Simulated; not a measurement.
According to PBE+D3(BJ) (plane waves, PAW), Cr in the bcc (W type) structure (Im-3m) relaxes to a = 2.832 Å.

Electronic character: metallic (no gap). The magnetic state found is antiferromagnetic.

The bulk modulus is 216 GPa.

Measured, for comparison: a (Å) 2.877 [static lattice; 0 K; as given in H. Levämäki, M. P. J. Punkkinen, K. Kokko et al., Physical Review B (2014), arXiv:1402.3671] against 2.832; B₀ (GPa) 194 [static lattice; 0 K; sources disagree; as given in H. Levämäki, M. P. J. Punkkinen, K. Kokko et al., Physical Review B (2014), arXiv:1402.3671] against 216. The calculation is for a static lattice.

Symmetry was held in the PBE+D3(BJ) relaxation, as lowered by the spin order. The final state is antiferromagnetic, chosen from 3 collinear starts compared on coarse meshes (ties went to the first, and starts can fall back to one state), not a proven ground state. Textbook magnetic order: a spin-density-wave antiferromagnet. The pairwise dispersion correction was not fitted to metals.

Potentials: the later of the program's two PAW sets.
